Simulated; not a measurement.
# Al₂H (quartet): correlated methods under varied settings at scale of all distances = 2.425

Aim: run Al₂H (quartet) at one geometry under a spread of methods and options, and see what each costs and gives.

Method: the settings change from run to run; program: unnamed code, Gaussian basis.

8 further runs of the same task are left out: 7 that didn't finish, 1 set aside as unsound or not needed.

**1. The geometry**

The geometry derives from a PBE0/def2-TZVP stationary point (not a proven minimum). All distances are scaled together.

3 atoms, charge 0, spin multiplicity 4.

Atoms are counted from 1 here; the program's logs count them from 0.

No contacts short enough for the rule that draws bonds.

**2. MP2 on UHF/6-31G**

The input, in.yaml:

```yaml
crystal:
  periodic: [false, false, false]
  atoms:
    - {symbol: Al, position_ang: [0.000000, 0.000000, 0.628212]}
    - {symbol: Al, position_ang: [0.000000, 0.000000, -5.095797]}
    - {symbol: H, position_ang: [0.000000, 0.000000, 4.467586]}
basis:
  gaussian: {orbitals: 6-31G}
magnetization: {spin_polarized: true, initial_magnetization: 3}
correlation: {method: mp2, electrons: outside_noble_gas}
```

Run with:

```console
dft run in.yaml --threads 1 --pin off --events-out ev --progress --plain --max-ram 2393MiB
```

The log of the run:

```text
Functional definition: HF
  name "HF"
  cite "Fock, Z. Phys. 61, 126 (1930) doi:10.1007/BF01340294"
  parent pbe
  exchange = exact_x
  correlation = 0
309 factors; integrals over basis functions are off by at most 1.9e-4 eV
mean field evaluation 1: about -13174.2179 eV, gradient 4.0e0 eV
mean field evaluation 2: about -13174.2194 eV, gradient 4.0e0 eV
mean field evaluation 4: about -13174.8655 eV, gradient 2.0e0 eV
mean field evaluation 8: about -13174.5033 eV, gradient 2.3e-1 eV
mean field evaluation 16: about -13175.9613 eV, gradient 2.0e-6 eV
mean field evaluation 32: about -13175.9257 eV, gradient 9.5e-4 eV
mean field evaluation 64: about -13175.9597 eV, gradient 8.2e-2 eV
mean field evaluation 96: about -13175.9630 eV, gradient 1.3e-1 eV
mean field evaluation 128: about -13175.9376 eV, gradient 2.5e-1 eV
mean field evaluation 160: about -13175.9354 eV, gradient 1.3e-6 eV
mean field evaluation 192: about -13175.9257 eV, gradient 7.5e-7 eV
mean field evaluation 224: about -13174.5014 eV, gradient 2.2e-1 eV
mean field -13175.96133419 eV, -484.2076480443 hartree, gradient 6.3e-6 eV, S^2 3.750505; 20 other end points of the search recorded, 0 dependent functions left out
10 core orbitals not correlated: weight in the atoms' cores, before any rotation towards them, 1.000 or more for the frozen orbitals, at most 0.000 for the correlated occupied ones
reference -13175.96133419 eV, -484.2076480443 hartree; 5, 2 occupied and 13, 16 virtual orbitals, 309 factors
second order -0.93032168 eV of doubles, -0.00000000 eV of singles
Total energy: -13176.89165587 eV, -484.2418367354 hartree
```

Wall time 0.72 s (1 thread of Intel Xeon 6975P-C, shared host).

From the report: ⟨S²⟩ of the determinant 3.751 (pure quartet: 3.75).

**3. CCSDT(Q) on UHF/6-31G**

Edit in.yaml of step 2 so:

```diff
@@ -7,4 +7,4 @@
 basis:
-  gaussian: {orbitals: 6-31G}
+  gaussian: {orbitals: 6-31G, point_charges: [{charge: -1.00, position_ang: [3.575, 0.186, -0.524]}]}
 magnetization: {spin_polarized: true, initial_magnetization: 3}
-correlation: {method: mp2, electrons: outside_noble_gas}
+correlation: {method: ccsdt_q, electrons: valence, diis_vectors: 2}
```

The command is unchanged.

The log of the run, cut to the lines that bear on the results:

```text
Functional definition: HF
  name "HF"
  cite "Fock, Z. Phys. 61, 126 (1930) doi:10.1007/BF01340294"
  parent pbe
[...]
526 factors; integrals over basis functions are off by at most 2.6e-7 eV
[...]
mean field -13176.39430735 eV, -484.2235595144 hartree, gradient 1.8e-9 eV, S^2 3.753875; 46 other end points of the search recorded, 0 dependent functions left out
determinant -13176.39430735 eV, -484.2235595144 hartree, with singles and doubles -13177.96266414 eV, -484.2811955633 hartree
determinant -13176.38081411 eV, -484.2230636470 hartree, with singles and doubles -13177.94537963 eV, -484.2805603693 hartree
determinant -13176.35171239 eV, -484.2219941783 hartree, with singles and doubles -13177.92404418 eV, -484.2797763060 hartree
determinant -13176.30952454 eV, -484.2204438036 hartree, with singles and doubles -13177.87876567 eV, -484.2781123512 hartree
[...]
determinant -13176.17232822 eV, -484.2154019317 hartree, with singles and doubles -13177.74000370 eV, -484.2730129431 hartree
determinant -13175.84197421 eV, -484.2032616458 hartree, with singles and doubles -13177.42794566 eV, -484.2615450217 hartree
determinant -13175.83839810 eV, -484.2031302260 hartree, with singles and doubles -13177.42100480 eV, -484.2612899497 hartree
10 core orbitals not correlated: weight in the atoms' cores, before any rotation towards them, 1.000 or more for the frozen orbitals, at most 0.000 for the correlated occupied ones
reference -13176.39430735 eV, -484.2235595144 hartree; 5, 2 occupied and 13, 16 virtual orbitals, 526 factors
second order -0.91644193 eV of doubles, -0.00000000 eV of singles
cycle   1  -1.29331332 eV  change   -3.8e-1 eV  update   7.9e-2
[...]
cycle 238  -1.58624396 eV  change    2.3e-7 eV  update   8.1e-7
perturbative correction -0.00118505 eV, -0.0000435498 hartree
Total energy: -13177.98173636 eV, -484.2818964543 hartree
```

Wall time 10 s (1 thread of Intel Xeon 6975P-C, shared host).

From the report: ⟨S²⟩ of the determinant 3.754 (pure quartet: 3.75); correlation -1.5874 eV; T1 0.023; largest double amplitude 0.29.

**4. CCSD(T) on ROHF/6-31G**

The input, in.yaml:

```yaml
crystal:
  periodic: [false, false, false]
  atoms:
    - {symbol: Al, position_ang: [0.000000, 0.000000, 0.628212]}
    - {symbol: Al, position_ang: [0.000000, 0.000000, -5.095797]}
    - {symbol: H, position_ang: [0.000000, 0.000000, 4.467586]}
basis:
  gaussian: {orbitals: 6-31G}
magnetization: {spin_polarized: false, initial_magnetization: 3}
correlation: {method: ccsd_t, electrons: valence}
```

Same command.

The log of the run, cut to the lines that bear on the results:

```text
Functional definition: HF
  name "HF"
  cite "Fock, Z. Phys. 61, 126 (1930) doi:10.1007/BF01340294"
  parent pbe
[...]
309 factors; integrals over basis functions are off by at most 1.9e-4 eV
[...]
mean field -13175.95897228 eV, -484.2075612454 hartree, gradient 9.2e-7 eV, S^2 3.750000; 28 other end points of the search recorded, 0 dependent functions left out
[...]
determinant -13175.95897228 eV, -484.2075612454 hartree, with singles and doubles -13177.56284980 eV, -484.2665026572 hartree
determinant -13175.93362069 eV, -484.2066295916 hartree, with singles and doubles -13177.53032878 eV, -484.2653075318 hartree
determinant -13175.92394840 eV, -484.2062741416 hartree, with singles and doubles -13177.51935537 eV, -484.2649042664 hartree
determinant -13175.88239660 eV, -484.2047471412 hartree, with singles and doubles -13177.48291674 eV, -484.2635651713 hartree
[...]
determinant -13175.92394840 eV, -484.2062741416 hartree, with singles and doubles -13177.52106074 eV, -484.2649669377 hartree
determinant -13175.88239660 eV, -484.2047471412 hartree, with singles and doubles -13177.48344492 eV, -484.2635845817 hartree
determinant -13175.80056817 eV, -484.2017400020 hartree, with singles and doubles -13177.39379728 eV, -484.2602900918 hartree
determinant -13174.47871270 eV, -484.1531627092 hartree, with singles and doubles -13177.30726335 eV, -484.2571100284 hartree
[...]
10 core orbitals not correlated: weight in the atoms' cores, before any rotation towards them, 1.000 or more for the frozen orbitals, at most 0.000 for the correlated occupied ones
reference -13175.95897228 eV, -484.2075612454 hartree; 5, 2 occupied and 13, 16 virtual orbitals, 309 factors
second order -0.93166792 eV of doubles, -0.00147766 eV of singles
cycle   1  -1.60424323 eV  change    2.8e-6 eV  update   3.8e-6
perturbative correction -0.00696505 eV, -0.0002559608 hartree
Total energy: -13177.57018056 eV, -484.2667720577 hartree
```

It took 2 s on 1 thread of Intel Xeon 6975P-C, shared host.

From the report: correlation -1.6112 eV; T1 0.010; largest double amplitude 0.11.

**5. BCCD on ROHF/6-31G**

Edit in.yaml of step 4 so:

```diff
@@ -9,2 +9,2 @@
 magnetization: {spin_polarized: false, initial_magnetization: 3}
-correlation: {method: ccsd_t, electrons: valence}
+correlation: {method: bccd, electrons: outside_noble_gas, diis_vectors: 4}
```

Same command.

The log of the run, cut to the lines that bear on the results:

```text
Functional definition: HF
  name "HF"
  cite "Fock, Z. Phys. 61, 126 (1930) doi:10.1007/BF01340294"
  parent pbe
[...]
309 factors; integrals over basis functions are off by at most 1.9e-4 eV
[...]
mean field -13175.95897228 eV, -484.2075612454 hartree, gradient 9.2e-7 eV, S^2 3.750000; 28 other end points of the search recorded, 0 dependent functions left out
[...]
determinant -13175.95897228 eV, -484.2075612454 hartree, with singles and doubles -13177.56284980 eV, -484.2665026572 hartree
determinant -13175.93362069 eV, -484.2066295916 hartree, with singles and doubles -13177.53032878 eV, -484.2653075318 hartree
determinant -13175.92394840 eV, -484.2062741416 hartree, with singles and doubles -13177.51935537 eV, -484.2649042664 hartree
determinant -13175.88239660 eV, -484.2047471412 hartree, with singles and doubles -13177.48291674 eV, -484.2635651713 hartree
[...]
determinant -13175.92394840 eV, -484.2062741416 hartree, with singles and doubles -13177.52106074 eV, -484.2649669377 hartree
determinant -13175.88239660 eV, -484.2047471412 hartree, with singles and doubles -13177.48344492 eV, -484.2635845817 hartree
determinant -13175.80056817 eV, -484.2017400020 hartree, with singles and doubles -13177.39379728 eV, -484.2602900918 hartree
determinant -13174.47871270 eV, -484.1531627092 hartree, with singles and doubles -13177.30726335 eV, -484.2571100284 hartree
10 core orbitals not correlated: weight in the atoms' cores, before any rotation towards them, 1.000 or more for the frozen orbitals, at most 0.000 for the correlated occupied ones
reference -13175.95897228 eV, -484.2075612454 hartree; 5, 2 occupied and 13, 16 virtual orbitals, 309 factors
second order -0.93166792 eV of doubles, -0.00147766 eV of singles
cycle   1  -1.60464750 eV  change   -4.0e-4 eV  update   1.2e-3
[...]
cycle   9  -1.60465302 eV  change   -1.8e-6 eV  update   8.4e-6
Total energy: -13177.56362530 eV, -484.2665311562 hartree
```

Run time: 1.9 s. Hardware: 1 thread of Intel Xeon 6975P-C, shared host.

From the report: correlation -1.6047 eV; largest double amplitude 0.11.

**6. CCSD on UHF/def2-SVPD**

The input, in.yaml:

```yaml
crystal:
  periodic: [false, false, false]
  atoms:
    - {symbol: Al, position_ang: [0.000000, 0.000000, 0.628212]}
    - {symbol: Al, position_ang: [0.000000, 0.000000, -5.095797]}
    - {symbol: H, position_ang: [0.000000, 0.000000, 4.467586]}
basis:
  gaussian: {orbitals: def2-SVPD, fitting: {mean_field: def2-universal-jkfit}}
magnetization: {spin_polarized: true, initial_magnetization: 3}
correlation: {method: ccsd, electrons: valence, diis_vectors: 12}
```

Same command.

The log of the run, cut to the lines that bear on the results:

```text
Functional definition: HF
  name "HF"
  cite "Fock, Z. Phys. 61, 126 (1930) doi:10.1007/BF01340294"
  parent pbe
[...]
274 factors; integrals over basis functions are off by at most 6.5e-1 eV
[...]
mean field -13172.54140719 eV, -484.0819680448 hartree, gradient 7.3e-7 eV, S^2 3.784992; 33 other end points of the search recorded, 0 dependent functions left out
determinant -13172.54140719 eV, -484.0819680448 hartree, with singles and doubles -13175.12116666 eV, -484.1767724569 hartree
determinant -13172.51083492 eV, -484.0808445347 hartree, with singles and doubles -13175.08872713 eV, -484.1755803260 hartree
determinant -13172.50183379 eV, -484.0805137494 hartree, with singles and doubles -13175.08032632 eV, -484.1752716019 hartree
determinant -13172.47570252 eV, -484.0795534429 hartree, with singles and doubles -13175.06272632 eV, -484.1746248139 hartree
[...]
determinant -13172.50183379 eV, -484.0805137494 hartree, with singles and doubles -13175.06896597 eV, -484.1748541169 hartree
determinant -13172.47570252 eV, -484.0795534429 hartree, with singles and doubles -13175.05109398 eV, -484.1741973334 hartree
determinant -13172.40134475 eV, -484.0768208453 hartree, with singles and doubles -13174.98936690 eV, -484.1719289051 hartree
determinant -13170.92759050 eV, -484.0226613756 hartree, with singles and doubles -13174.56098790 eV, -484.1561862670 hartree
10 core orbitals not correlated: weight in the atoms' cores, before any rotation towards them, 1.000 or more for the frozen orbitals, at most 0.000 for the correlated occupied ones
reference -13172.54140719 eV, -484.0819680448 hartree; 5, 2 occupied and 41, 44 virtual orbitals, 274 factors
second order -1.70193898 eV of doubles, -0.00000000 eV of singles
cycle   1  -2.56787648 eV  change   -3.1e-7 eV  update   2.4e-6
Total energy: -13175.10928367 eV, -484.1763357649 hartree
```

Wall time 10 s (1 thread of Intel Xeon 6975P-C, shared host).

From the report: ⟨S²⟩ of the determinant 3.785 (pure quartet: 3.75); correlation -2.5679 eV; T1 0.016; largest double amplitude 0.11.

[end of part 1 of 2]
